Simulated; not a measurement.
GaSb (zinc blende, F-43m), plane-wave PAW PBEsol, all energies at zero smearing, with the estimated change up to a 700 eV cutoff added, with one set of potentials and settings (totals compare only within such a set). Cell of 2 atoms (1 Ga, 1 Sb): -10151.619 eV.

```csv
element,reference phase,E (eV/atom)
Ga,"Cmce, 4 atoms in the cell",-3743.2073
Sb,"R-3m, 2 atoms in the cell",-6408.1643
```

Formation energy per atom, worked out: (-10151.619 − 1×(-3743.2073) − 1×(-6408.1643))/2 = -0.123 eV/atom (-12 kJ per mol of atoms), at 0 K, without zero-point energy or fitted corrections.

Measured, for comparison: ΔH_f (eV/atom) -0.22 [room temperature; 298 K; as given in Yubo Zhang, Daniil A. Kitchaev, Julia Yang et al., npj Computational Materials (2018), doi:10.1038/s41524-018-0065-z] against -0.12. The calculation is for a static lattice.

Symmetry was held in the PBEsol relaxation; phonons on a q-mesh show no instability. The references are the lowest solids computed at this level, not always the standard phases. Spin–orbit coupling is left out wherever it is not named.

Potentials: the earlier of the program's two PAW sets. The files were generated under PBE; for other functionals the program regenerates the frozen cores, and for LDA and PBEsol the local potential too.
